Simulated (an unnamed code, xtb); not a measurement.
Redistribution: C2H5Cl + CH2ClF → C2H6 + CHCl2F

Species: C2H5Cl (chloroethane) `CCCl`, singlet; CH2ClF (chlorofluoromethane) `FCCl`, singlet; C2H6 (ethane) `CC`, singlet; CHCl2F (dichlorofluoromethane) `FC(Cl)Cl`, singlet. The partners trade Cl for H; both sit on C, so the bond types are kept.

Shapes, held fixed at every level: PBE0-D4/def2-TZVP. Programs: unnamed code, xtb 6.7.1. The zero-point and thermal change to 298 K, harmonic and unscaled (PBE0-D4/def2-TZVP), is -3.1 kJ/mol.

**What was measured.** Tabulated heats of formation (Active Thermochemical Tables): C2H5Cl -111.2; CH2ClF -263.7; C2H6 -83.8; CHCl2F -284.5 kJ/mol, which give ΔH(298 K) = +6.7 kJ/mol.

```
               level                    kind  ΔH (kJ/mol)  computed − measured core time (all species)
            GFN1-xTB          semi-empirical        -10.1                -16.7                       –
         HF/def2-SVP            Hartree–Fock        +17.7                +11.0                       –
 BHLYP-D4/def2-TZVPP           global hybrid        +11.7                 +5.1                    10 s
  wB97M-V/def2-TZVPP  range-separated hybrid         +5.4                 -1.2                    36 s
  wB97X-V/def2-TZVPP  range-separated hybrid         +7.3                 +0.6                    28 s
    CCSD(T)/def2-SVP   coupled cluster or CI         +0.4                 -6.2                   7.1 s
  CCSD(T)/def2-TZVPP   coupled cluster or CI         +8.3                 +1.7                    70 s
CCSD(T)/CBS estimate   coupled cluster or CI         +8.9                 +2.3                  12 min
```

Nearest: wB97X-V/def2-TZVPP (+0.6); farthest: GFN1-xTB (-16.7). 6 of 8 levels lie within 10 kJ/mol. The CBS estimate extrapolates MP2 from def2-TZVPP and def2-QZVPP and adds CCSD(T) − MP2 in the triple-zeta set, cores frozen. Core time is wall time times threads, on shared x86 and Arm servers, and rough.

Run times, on various AMD EPYC, Arm Neoverse and Intel Xeon processors (where recorded): PBE0-D4/def2-TZVP vibrational analysis in the unnamed code (4 runs, 5 to 8 atoms), 9.5 to 66 s each on 2 to 4 threads. Each time covers all that its run computed. Some hosts were shared with other jobs. The unnamed code was a development build.
